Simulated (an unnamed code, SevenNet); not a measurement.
For rock-salt LiI, the machine-learned potential SevenNet-0 (trained on PBE and PBE+U data) gives:

* **equilibrium lattice constant a**: 6.025 Å
* **bulk modulus B0**: 18.9 GPa

**Question.** What does r²SCAN (PAW; the unnamed code) give for the same quantities?

**Answer.** 
- lattice constant a: 6.019 Å (shrinks by 0.1 %)
- bulk modulus: 20.8 GPa (goes up by 10 %)

For comparison: bulk modulus 24 GPa (measured, 0 K, extrapolated to 0 K; as tabulated in Doll and Stoll (1998), arXiv:cond-mat/9801031).

Changes are worked out from the printed values.

Unless a cell is named, each level is at its own relaxed cell (SevenNet-0 27.33, r²SCAN 27.25 Å³/atom).

The unnamed code's density-functional and Hartree–Fock values are scalar-relativistic unless marked +SOC, with PAW data made under PBE.
